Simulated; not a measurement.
Nb3Sn (A15 (Cr3Si type), Pm-3n), the unnamed program at the r²SCAN level (PAW), all energies at zero smearing, with the estimated change up to a 700 eV cutoff added, with one set of potentials and settings (totals compare only within such a set). Cell of 8 atoms (6 Nb, 2 Sn): -39461.175 eV.

| element | reference phase | E (eV/atom) |
|---|---|---|
| Nb | Im-3m, 1 atoms in the cell | -4563.6587 |
| Sn | Fd-3m, 2 atoms in the cell | -6038.7047 |

Formation energy per atom, worked out: (-39461.175 − 6×(-4563.6587) − 2×(-6038.7047))/8 = -0.227 eV/atom (-22 kJ per mol of atoms), at 0 K, without zero-point energy or fitted corrections.

Measured, for comparison: ΔH_f (eV/atom) -0.16 [room temperature; 298 K; as given in Amanda Wang, Ryan Kingsbury, Matthew McDermott et al., Scientific Reports (2021), doi:10.1038/s41598-021-94550-5] against -0.23. The calculation is for a static lattice.

The r²SCAN relaxation kept the symmetry of its start. No spin polarisation was allowed. The references are the lowest solids computed at this level, not always the standard phases. Scalar-relativistic: spin–orbit coupling is off unless named, which matters more the heavier the elements.

Potentials: the earlier of the program's two PAW sets. The files were generated under PBE; for other functionals the program regenerates the frozen cores, and for LDA and PBEsol the local potential too.
